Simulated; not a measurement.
# CHAl (singlet): B2PLYP, RKS PBE0, RPA-PBE over a scan of the angle C2–Al1–H3, cc-pVTZ

How well do these functionals follow the top wave-function level for CHAl (singlet) over a scan of the angle C2–Al1–H3?

Method: cc-pVTZ, all electrons in the functionals, frozen cores in the correlation of double hybrids and RPA; program: unnamed code, Gaussian basis.

To be run: B2PLYP, RKS PBE0, RPA-PBE, at 73.9°; 91.4°; 101.7°; 123.4°; 140.5°; 156.8°; 180.0°.

13 further runs of the same task are left out: 3 for a known fault of the program, 7 that didn't finish, 3 set aside as unsound or not needed.

### Step 1. The system

The geometry derives from a PBE0/def2-TZVP stationary point (not a proven minimum). One angle is set to the value named; bond lengths are kept.

3 atoms, charge 0, spin multiplicity 1.

Atoms are counted from 1 here; the program's logs count them from 0.

Bond lengths: Al1–C2 1.924 Å, Al1–H3 1.591 Å. Angles: C2–Al1–H3 180.0°.

No dispersion term is added.

The geometry shown and the zero of energy belong to the point 180.0°. The yardstick, UCCSD(T), and other wave-function levels (R restricted, U unrestricted, valence and pair active spaces) come from earlier runs.

### Step 2. B2PLYP, 73.9°

Contents of in.yaml:

```yaml
crystal:
  periodic: [false, false, false]
  atoms:
    - {symbol: Al, position_ang: [-0.493613, 0.000000, 0.323087]}
    - {symbol: C, position_ang: [1.043596, 0.000000, -0.833180]}
    - {symbol: H, position_ang: [0.777940, 0.000000, 1.279532]}
basis:
  gaussian: {orbitals: cc-pVTZ}
magnetization: {spin_polarized: true, initial_magnetization: 0}
hamiltonian: {xc: {name: B2PLYP}}
correlation: {electrons: outside_noble_gas}
```

Command:

```console
> dft run in.yaml --threads 1 --pin off --events-out ev --progress --plain --max-ram 2393MiB
```

The log of the run:

```text
Functional definition: B2PLYP
  name "B2PLYP"
  cite "Grimme, J. Chem. Phys. 124, 034108 (2006) doi:10.1063/1.2148954"
  cite "Becke, Phys. Rev. A 38, 3098 (1988) doi:10.1103/PhysRevA.38.3098"
  cite "Lee, Yang & Parr, Phys. Rev. B 37, 785 (1988) doi:10.1103/PhysRevB.37.785"
  parameter a = 0.53
  parameter c = 0.27
  exchange = (1 - a)*b88_x + a*exact_x
  correlation = (1 - c)*lyp_c + c*(mp2_os + mp2_ss)
469 factors; integrals over basis functions are off by at most 1.2e-3 eV
mean field evaluation 1: about -7632.9273 eV, gradient 2.2e1 eV
mean field evaluation 2: about -7632.9864 eV, gradient 2.2e1 eV
mean field evaluation 4: about -7636.3313 eV, gradient 4.2e0 eV
mean field evaluation 8: about -7636.5436 eV, gradient 4.5e-1 eV
mean field evaluation 16: about -7636.5487 eV, gradient 1.4e-3 eV
mean field evaluation 32: about -7636.6082 eV, gradient 4.9e-1 eV
mean field evaluation 64: about -7637.6457 eV, gradient 1.3e0 eV
mean field evaluation 96: about -7637.0722 eV, gradient 1.6e-1 eV
mean field evaluation 128: about -7637.0964 eV, gradient 5.5e-1 eV
mean field evaluation 160: about -7637.7832 eV, gradient 1.0e0 eV
mean field evaluation 192: about -7637.9654 eV, gradient 1.6e-1 eV
mean field evaluation 224: about -7637.9478 eV, gradient 1.4e0 eV
mean field evaluation 256: about -7637.9655 eV, gradient 2.3e-1 eV
mean field -7637.96703604 eV, -280.6901113745 hartree, gradient 1.8e-6 eV, S^2 1.289457; 14 other end points of the search recorded, 0 dependent functions left out
6 core orbitals not correlated: weight in the atoms' cores, before any rotation towards them, 1.000 or more for the frozen orbitals, at most 0.000 for the correlated occupied ones
reference -7637.96715793 eV, -280.6901158538 hartree; 4, 4 occupied and 68, 68 virtual orbitals, 469 factors
second order -5.59769358 eV of doubles, -0.00000000 eV of singles
Total energy: -7639.47853520 eV, -280.7456579439 hartree
```

Wall time 15 s (1 thread of AMD EPYC 9R14, shared host).

From the report: ⟨S²⟩ of the determinant 1.289 (pure singlet: 0.00). The determinant is far from a pure spin state, so its energy mixes those of several spin states (harmless only where they are near-degenerate, as at dissociation).

### Step 3. B2PLYP, 91.4°

Contents of in.yaml:

```yaml
crystal:
  periodic: [false, false, false]
  atoms:
    - {symbol: Al, position_ang: [-0.431386, 0.000000, 0.384669]}
    - {symbol: C, position_ang: [0.912036, 0.000000, -0.991987]}
    - {symbol: H, position_ang: [0.679870, 0.000000, 1.523415]}
basis:
  gaussian: {orbitals: cc-pVTZ}
magnetization: {spin_polarized: true, initial_magnetization: 0}
hamiltonian: {xc: {name: B2PLYP}}
correlation: {electrons: outside_noble_gas}
```

Same command.

The log of the run (excerpt; [...] marks lines left out):

```text
Functional definition: B2PLYP
  name "B2PLYP"
  cite "Grimme, J. Chem. Phys. 124, 034108 (2006) doi:10.1063/1.2148954"
  cite "Becke, Phys. Rev. A 38, 3098 (1988) doi:10.1103/PhysRevA.38.3098"
  cite "Lee, Yang & Parr, Phys. Rev. B 37, 785 (1988) doi:10.1103/PhysRevB.37.785"
[...]
473 factors; integrals over basis functions are off by at most 1.3e-3 eV
[...]
mean field -7638.16652973 eV, -280.6974426324 hartree, gradient 1.9e-6 eV, S^2 1.482535; 15 other end points of the search recorded, 0 dependent functions left out
6 core orbitals not correlated: weight in the atoms' cores, before any rotation towards them, 1.000 or more for the frozen orbitals, at most 0.000 for the correlated occupied ones
reference -7638.16665352 eV, -280.6974471814 hartree; 4, 4 occupied and 68, 68 virtual orbitals, 473 factors
second order -5.05793277 eV of doubles, -0.00000000 eV of singles
Total energy: -7639.53229536 eV, -280.7476335936 hartree
```

Run time: 14 s. Hardware: 1 thread of AMD EPYC 9R14, shared host.

From the report: ⟨S²⟩ of the determinant 1.483 (pure singlet: 0.00). The determinant is far from a pure spin state, so its energy mixes those of several spin states (harmless only where they are near-degenerate, as at dissociation).

### Step 4. B2PLYP, 101.7°

Contents of in.yaml:

```yaml
crystal:
  periodic: [false, false, false]
  atoms:
    - {symbol: Al, position_ang: [-0.389964, 0.000000, 0.416811]}
    - {symbol: C, position_ang: [0.824461, 0.000000, -1.074877]}
    - {symbol: H, position_ang: [0.614588, 0.000000, 1.650711]}
basis:
  gaussian: {orbitals: cc-pVTZ}
magnetization: {spin_polarized: true, initial_magnetization: 0}
hamiltonian: {xc: {name: B2PLYP}}
correlation: {electrons: outside_noble_gas}
```

Launched as before.

The log of the run (excerpt; [...] marks lines left out):

```text
Functional definition: B2PLYP
  name "B2PLYP"
  cite "Grimme, J. Chem. Phys. 124, 034108 (2006) doi:10.1063/1.2148954"
  cite "Becke, Phys. Rev. A 38, 3098 (1988) doi:10.1103/PhysRevA.38.3098"
  cite "Lee, Yang & Parr, Phys. Rev. B 37, 785 (1988) doi:10.1103/PhysRevB.37.785"
[...]
473 factors; integrals over basis functions are off by at most 1.3e-3 eV
[...]
mean field -7638.29176989 eV, -280.7020451233 hartree, gradient 1.2e-6 eV, S^2 1.510313; 14 other end points of the search recorded, 0 dependent functions left out
6 core orbitals not correlated: weight in the atoms' cores, before any rotation towards them, 1.000 or more for the frozen orbitals, at most 0.000 for the correlated occupied ones
reference -7638.29189495 eV, -280.7020497192 hartree; 4, 4 occupied and 68, 68 virtual orbitals, 473 factors
second order -4.97125489 eV of doubles, -0.00000000 eV of singles
Total energy: -7639.63413377 eV, -280.7513760860 hartree
```

Run time: 13 s. Hardware: 1 thread of AMD EPYC 9R14, shared host.

From the report: ⟨S²⟩ of the determinant 1.510 (pure singlet: 0.00). The determinant is far from a pure spin state, so its energy mixes those of several spin states (harmless only where they are near-degenerate, as at dissociation).

### Step 5. B2PLYP, 123.4°

Contents of in.yaml:

```yaml
crystal:
  periodic: [false, false, false]
  atoms:
    - {symbol: Al, position_ang: [-0.292827, 0.000000, 0.473237]}
    - {symbol: C, position_ang: [0.619095, 0.000000, -1.220387]}
    - {symbol: H, position_ang: [0.461500, 0.000000, 1.874174]}
basis:
  gaussian: {orbitals: cc-pVTZ}
magnetization: {spin_polarized: true, initial_magnetization: 0}
hamiltonian: {xc: {name: B2PLYP}}
correlation: {electrons: outside_noble_gas}
```

Launched as before.

The log of the run (excerpt; [...] marks lines left out):

```text
Functional definition: B2PLYP
  name "B2PLYP"
  cite "Grimme, J. Chem. Phys. 124, 034108 (2006) doi:10.1063/1.2148954"
  cite "Becke, Phys. Rev. A 38, 3098 (1988) doi:10.1103/PhysRevA.38.3098"
  cite "Lee, Yang & Parr, Phys. Rev. B 37, 785 (1988) doi:10.1103/PhysRevB.37.785"
[...]
473 factors; integrals over basis functions are off by at most 1.1e-3 eV
[...]
mean field -7638.42733758 eV, -280.7070271442 hartree, gradient 2.4e-6 eV, S^2 1.458778; 13 other end points of the search recorded, 0 dependent functions left out
6 core orbitals not correlated: weight in the atoms' cores, before any rotation towards them, 1.000 or more for the frozen orbitals, at most 0.000 for the correlated occupied ones
reference -7638.42746519 eV, -280.7070318335 hartree; 4, 4 occupied and 68, 68 virtual orbitals, 473 factors
second order -5.08668702 eV of doubles, -0.00000000 eV of singles
Total energy: -7639.80087068 eV, -280.7575035546 hartree
```

It took 14 s on 1 thread of AMD EPYC 9R14, shared host.

From the report: ⟨S²⟩ of the determinant 1.459 (pure singlet: 0.00). The determinant is far from a pure spin state, so its energy mixes those of several spin states (harmless only where they are near-degenerate, as at dissociation).

### Step 6. B2PLYP, 140.5°

Contents of in.yaml:

```yaml
crystal:
  periodic: [false, false, false]
  atoms:
    - {symbol: Al, position_ang: [-0.208719, 0.000000, 0.505861]}
    - {symbol: C, position_ang: [0.441274, 0.000000, -1.304519]}
    - {symbol: H, position_ang: [0.328944, 0.000000, 2.003376]}
basis:
  gaussian: {orbitals: cc-pVTZ}
magnetization: {spin_polarized: true, initial_magnetization: 0}
hamiltonian: {xc: {name: B2PLYP}}
correlation: {electrons: outside_noble_gas}
```

Launched as before.

The log of the run (excerpt; [...] marks lines left out):

```text
Functional definition: B2PLYP
  name "B2PLYP"
  cite "Grimme, J. Chem. Phys. 124, 034108 (2006) doi:10.1063/1.2148954"
  cite "Becke, Phys. Rev. A 38, 3098 (1988) doi:10.1103/PhysRevA.38.3098"
  cite "Lee, Yang & Parr, Phys. Rev. B 37, 785 (1988) doi:10.1103/PhysRevB.37.785"
[...]
473 factors; integrals over basis functions are off by at most 9.7e-4 eV
[...]
mean field -7638.41370342 eV, -280.7065260980 hartree, gradient 8.8e-8 eV, S^2 1.328788; 13 other end points of the search recorded, 0 dependent functions left out
6 core orbitals not correlated: weight in the atoms' cores, before any rotation towards them, 1.000 or more for the frozen orbitals, at most 0.000 for the correlated occupied ones
reference -7638.41383051 eV, -280.7065307683 hartree; 4, 4 occupied and 68, 68 virtual orbitals, 473 factors
second order -5.43837757 eV of doubles, -0.00000000 eV of singles
Total energy: -7639.88219245 eV, -280.7604920744 hartree
```

Run time: 13 s. Hardware: 1 thread of AMD EPYC 9R14, shared host.

From the report: ⟨S²⟩ of the determinant 1.329 (pure singlet: 0.00). The determinant is far from a pure spin state, so its energy mixes those of several spin states (harmless only where they are near-degenerate, as at dissociation).

### Step 7. B2PLYP, 156.8°

Contents of in.yaml:

```yaml
crystal:
  periodic: [false, false, false]
  atoms:
    - {symbol: Al, position_ang: [-0.235572, 0.000000, 0.108543]}
    - {symbol: C, position_ang: [0.151207, 0.000000, -1.775699]}
    - {symbol: H, position_ang: [0.084365, 0.000000, 1.667156]}
basis:
  gaussian: {orbitals: cc-pVTZ}
magnetization: {spin_polarized: true, initial_magnetization: 0}
hamiltonian: {xc: {name: B2PLYP}}
correlation: {electrons: outside_noble_gas}
```

Launched as before.

The log of the run (excerpt; [...] marks lines left out):

```text
Functional definition: B2PLYP
  name "B2PLYP"
  cite "Grimme, J. Chem. Phys. 124, 034108 (2006) doi:10.1063/1.2148954"
  cite "Becke, Phys. Rev. A 38, 3098 (1988) doi:10.1103/PhysRevA.38.3098"
  cite "Lee, Yang & Parr, Phys. Rev. B 37, 785 (1988) doi:10.1103/PhysRevB.37.785"
[...]
473 factors; integrals over basis functions are off by at most 1.2e-3 eV
[...]
mean field -7638.36239320 eV, -280.7046404821 hartree, gradient 2.9e-6 eV, S^2 1.106714; 10 other end points of the search recorded, 0 dependent functions left out
6 core orbitals not correlated: weight in the atoms' cores, before any rotation towards them, 1.000 or more for the frozen orbitals, at most 0.000 for the correlated occupied ones
reference -7638.36251806 eV, -280.7046450707 hartree; 4, 4 occupied and 68, 68 virtual orbitals, 473 factors
second order -6.08009146 eV of doubles, -0.00000000 eV of singles
Total energy: -7640.00414275 eV, -280.7649736654 hartree
```

It took 15 s on 1 thread of AMD EPYC 9R14, shared host.

From the report: ⟨S²⟩ of the determinant 1.107 (pure singlet: 0.00). The determinant is far from a pure spin state, so its energy mixes those of several spin states (harmless only where they are near-degenerate, as at dissociation).

### Step 8. B2PLYP, 180.0°

Contents of in.yaml:

```yaml
crystal:
  periodic: [false, false, false]
  atoms:
    - {symbol: Al, position_ang: [0.000000, 0.000000, 0.110806]}
    - {symbol: C, position_ang: [0.000000, 0.000000, -1.812723]}
    - {symbol: H, position_ang: [0.000000, 0.000000, 1.701917]}
basis:
  gaussian: {orbitals: cc-pVTZ}
magnetization: {spin_polarized: true, initial_magnetization: 0}
hamiltonian: {xc: {name: B2PLYP}}
correlation: {electrons: outside_noble_gas}
```

The command is unchanged.

The log of the run (excerpt; [...] marks lines left out):

```text
Functional definition: B2PLYP
  name "B2PLYP"
  cite "Grimme, J. Chem. Phys. 124, 034108 (2006) doi:10.1063/1.2148954"
  cite "Becke, Phys. Rev. A 38, 3098 (1988) doi:10.1103/PhysRevA.38.3098"
  cite "Lee, Yang & Parr, Phys. Rev. B 37, 785 (1988) doi:10.1103/PhysRevB.37.785"
[...]
474 factors; integrals over basis functions are off by at most 1.4e-3 eV
[...]
mean field -7638.35706080 eV, -280.7044445199 hartree, gradient 3.0e-6 eV, S^2 1.007785; 9 other end points of the search recorded, 0 dependent functions left out
6 core orbitals not correlated: weight in the atoms' cores, before any rotation towards them, 1.000 or more for the frozen orbitals, at most 0.000 for the correlated occupied ones
reference -7638.35718416 eV, -280.7044490533 hartree; 4, 4 occupied and 68, 68 virtual orbitals, 474 factors
second order -6.35459788 eV of doubles, -0.00000000 eV of singles
Total energy: -7640.07292558 eV, -280.7675013878 hartree
```

Run time: 6 s. Hardware: 1 thread of AMD EPYC 9R14, shared host.

From the report: ⟨S²⟩ of the determinant 1.008 (pure singlet: 0.00). The determinant is far from a pure spin state, so its energy mixes those of several spin states (harmless only where they are near-degenerate, as at dissociation).

### Step 9. RKS PBE0, 73.9°

Contents of in.yaml:

```yaml
crystal:
  periodic: [false, false, false]
  atoms:
    - {symbol: Al, position_ang: [-0.493613, 0.000000, 0.323087]}
    - {symbol: C, position_ang: [1.043596, 0.000000, -0.833180]}
    - {symbol: H, position_ang: [0.777940, 0.000000, 1.279532]}
basis:
  gaussian: {orbitals: cc-pVTZ}
hamiltonian: {xc: {name: PBE0}}
```

Same command.

The log of the run:

```text
Functional definition: PBE0
  name "PBE0"
  cite "Adamo & Barone, J. Chem. Phys. 110, 6158 (1999) doi:10.1063/1.478522"
  cite "Perdew, Burke & Ernzerhof, Phys. Rev. Lett. 77, 3865 (1996) doi:10.1103/PhysRevLett.77.3865"
  parent pbe
  parameter a = 0.25
  parameter kappa = 0.804
  parameter beta = 0.06672455060314922
  exchange = (1 - a)*pbe_x(kappa = kappa, mu = beta*pi^2/3) + a*exact_x
  correlation = pbe_c(beta = beta)
518 factors; their error is unknown
mean field evaluation 1: about -7631.2432 eV, gradient 4.3e1 eV
mean field evaluation 2: about -7581.8938 eV, gradient 9.4e1 eV
mean field evaluation 4: about -7637.8751 eV, gradient 8.8e0 eV
mean field evaluation 8: about -7638.1754 eV, gradient 8.1e-2 eV
mean field evaluation 16: about -7638.1915 eV, gradient 4.5e-5 eV
mean field evaluation 32: about -7638.1915 eV, gradient 5.3e-6 eV
mean field -7638.19148446 eV, -280.6983597016 hartree, gradient 5.3e-6 eV, S^2 0.000000; 1 other end points of the search recorded, 0 dependent functions left out
reference -7638.19150829 eV, -280.6983605777 hartree; 10, 10 occupied and 68, 68 virtual orbitals, 518 factors
Total energy: -7638.19150829 eV, -280.6983605777 hartree
```

Run time: 1.2 s. Hardware: 1 thread of AMD EPYC 9R14, shared host.

### Step 10. RKS PBE0, 91.4°

Contents of in.yaml:

```yaml
crystal:
  periodic: [false, false, false]
  atoms:
    - {symbol: Al, position_ang: [-0.431386, 0.000000, 0.384669]}
    - {symbol: C, position_ang: [0.912036, 0.000000, -0.991987]}
    - {symbol: H, position_ang: [0.679870, 0.000000, 1.523415]}
basis:
  gaussian: {orbitals: cc-pVTZ}
hamiltonian: {xc: {name: PBE0}}
```

Launched as before.

The log of the run:

```text
Functional definition: PBE0
  name "PBE0"
  cite "Adamo & Barone, J. Chem. Phys. 110, 6158 (1999) doi:10.1063/1.478522"
  cite "Perdew, Burke & Ernzerhof, Phys. Rev. Lett. 77, 3865 (1996) doi:10.1103/PhysRevLett.77.3865"
  parent pbe
  parameter a = 0.25
  parameter kappa = 0.804
  parameter beta = 0.06672455060314922
  exchange = (1 - a)*pbe_x(kappa = kappa, mu = beta*pi^2/3) + a*exact_x
  correlation = pbe_c(beta = beta)
518 factors; their error is unknown
mean field evaluation 1: about -7632.4506 eV, gradient 3.8e1 eV
mean field evaluation 2: about -7587.8274 eV, gradient 8.7e1 eV
mean field evaluation 4: about -7637.9333 eV, gradient 6.7e0 eV
mean field evaluation 8: about -7638.1135 eV, gradient 5.8e-2 eV
mean field evaluation 16: about -7638.1295 eV, gradient 3.4e-5 eV
mean field evaluation 32: about -7637.9039 eV, gradient 6.5e0 eV
mean field -7638.12946156 eV, -280.6960804023 hartree, gradient 4.8e-6 eV, S^2 0.000000; 1 other end points of the search recorded, 0 dependent functions left out
reference -7638.12948592 eV, -280.6960812976 hartree; 10, 10 occupied and 68, 68 virtual orbitals, 518 factors
Total energy: -7638.12948592 eV, -280.6960812976 hartree
```

Run time: 1.3 s. Hardware: 1 thread of AMD EPYC 9R14, shared host.

### Step 11. RKS PBE0, 101.7°

Contents of in.yaml:

```yaml
crystal:
  periodic: [false, false, false]
  atoms:
    - {symbol: Al, position_ang: [-0.389964, 0.000000, 0.416811]}
    - {symbol: C, position_ang: [0.824461, 0.000000, -1.074877]}
    - {symbol: H, position_ang: [0.614588, 0.000000, 1.650711]}
basis:
  gaussian: {orbitals: cc-pVTZ}
hamiltonian: {xc: {name: PBE0}}
```

The command is unchanged.

The log of the run:

```text
Functional definition: PBE0
  name "PBE0"
  cite "Adamo & Barone, J. Chem. Phys. 110, 6158 (1999) doi:10.1063/1.478522"
  cite "Perdew, Burke & Ernzerhof, Phys. Rev. Lett. 77, 3865 (1996) doi:10.1103/PhysRevLett.77.3865"
  parent pbe
  parameter a = 0.25
  parameter kappa = 0.804
  parameter beta = 0.06672455060314922
  exchange = (1 - a)*pbe_x(kappa = kappa, mu = beta*pi^2/3) + a*exact_x
  correlation = pbe_c(beta = beta)
518 factors; their error is unknown
mean field evaluation 1: about -7632.9969 eV, gradient 3.7e1 eV
mean field evaluation 2: about -7589.9340 eV, gradient 8.5e1 eV
mean field evaluation 4: about -7638.0734 eV, gradient 5.5e0 eV
mean field evaluation 8: about -7638.1989 eV, gradient 4.2e-2 eV
mean field evaluation 16: about -7638.2147 eV, gradient 2.8e-5 eV
mean field evaluation 32: about -7638.2147 eV, gradient 8.0e-6 eV
mean field -7638.21472068 eV, -280.6992136173 hartree, gradient 8.0e-6 eV, S^2 0.000000; 1 other end points of the search recorded, 0 dependent functions left out
reference -7638.21474556 eV, -280.6992145315 hartree; 10, 10 occupied and 68, 68 virtual orbitals, 518 factors
Total energy: -7638.21474556 eV, -280.6992145315 hartree
```

It took 1.3 s on 1 thread of AMD EPYC 9R14, shared host.

### Step 12. RKS PBE0, 123.4°

Contents of in.yaml:

```yaml
crystal:
  periodic: [false, false, false]
  atoms:
    - {symbol: Al, position_ang: [-0.292827, 0.000000, 0.473237]}
    - {symbol: C, position_ang: [0.619095, 0.000000, -1.220387]}
    - {symbol: H, position_ang: [0.461500, 0.000000, 1.874174]}
basis:
  gaussian: {orbitals: cc-pVTZ}
hamiltonian: {xc: {name: PBE0}}
```

Launched as before.

The log of the run:

```text
Functional definition: PBE0
  name "PBE0"
  cite "Adamo & Barone, J. Chem. Phys. 110, 6158 (1999) doi:10.1063/1.478522"
  cite "Perdew, Burke & Ernzerhof, Phys. Rev. Lett. 77, 3865 (1996) doi:10.1103/PhysRevLett.77.3865"
  parent pbe
  parameter a = 0.25
  parameter kappa = 0.804
  parameter beta = 0.06672455060314922
  exchange = (1 - a)*pbe_x(kappa = kappa, mu = beta*pi^2/3) + a*exact_x
  correlation = pbe_c(beta = beta)
518 factors; their error is unknown
mean field evaluation 1: about -7633.8535 eV, gradient 3.5e1 eV
mean field evaluation 2: about -7593.1715 eV, gradient 8.3e1 eV
mean field evaluation 4: about -7638.3694 eV, gradient 3.8e0 eV
mean field evaluation 8: about -7638.4301 eV, gradient 5.4e-2 eV
mean field evaluation 16: about -7638.4456 eV, gradient 1.6e-5 eV
mean field evaluation 32: about -7638.3684 eV, gradient 4.8e0 eV
mean field -7638.44556995 eV, -280.7076971713 hartree, gradient 4.7e-6 eV, S^2 0.000000; 1 other end points of the search recorded, 0 dependent functions left out
reference -7638.44559408 eV, -280.7076980579 hartree; 10, 10 occupied and 68, 68 virtual orbitals, 518 factors
Total energy: -7638.44559408 eV, -280.7076980579 hartree
```

It took 1.3 s on 1 thread of AMD EPYC 9R14, shared host.

### Step 13. RKS PBE0, 140.5°

Contents of in.yaml:

```yaml
crystal:
  periodic: [false, false, false]
  atoms:
    - {symbol: Al, position_ang: [-0.208719, 0.000000, 0.505861]}
    - {symbol: C, position_ang: [0.441274, 0.000000, -1.304519]}
    - {symbol: H, position_ang: [0.328944, 0.000000, 2.003376]}
basis:
  gaussian: {orbitals: cc-pVTZ}
hamiltonian: {xc: {name: PBE0}}
```

Same command.

The log of the run:

```text
Functional definition: PBE0
  name "PBE0"
  cite "Adamo & Barone, J. Chem. Phys. 110, 6158 (1999) doi:10.1063/1.478522"
  cite "Perdew, Burke & Ernzerhof, Phys. Rev. Lett. 77, 3865 (1996) doi:10.1103/PhysRevLett.77.3865"
  parent pbe
  parameter a = 0.25
  parameter kappa = 0.804
  parameter beta = 0.06672455060314922
  exchange = (1 - a)*pbe_x(kappa = kappa, mu = beta*pi^2/3) + a*exact_x
  correlation = pbe_c(beta = beta)
518 factors; their error is unknown
mean field evaluation 1: about -7634.3188 eV, gradient 3.4e1 eV
mean field evaluation 2: about -7595.5884 eV, gradient 8.3e1 eV
mean field evaluation 4: about -7638.5335 eV, gradient 3.0e0 eV
mean field evaluation 8: about -7638.5735 eV, gradient 4.2e-2 eV
mean field evaluation 16: about -7638.5886 eV, gradient 3.9e-5 eV
mean field evaluation 32: about -7638.5886 eV, gradient 5.0e-6 eV
mean field -7638.58861342 eV, -280.7129539217 hartree, gradient 5.0e-6 eV, S^2 0.000000; 1 other end points of the search recorded, 0 dependent functions left out
reference -7638.58863735 eV, -280.7129548012 hartree; 10, 10 occupied and 68, 68 virtual orbitals, 518 factors
Total energy: -7638.58863735 eV, -280.7129548012 hartree
```

Wall time 1.3 s (1 thread of AMD EPYC 9R14, shared host).

(Continued in part 2 of 2.)
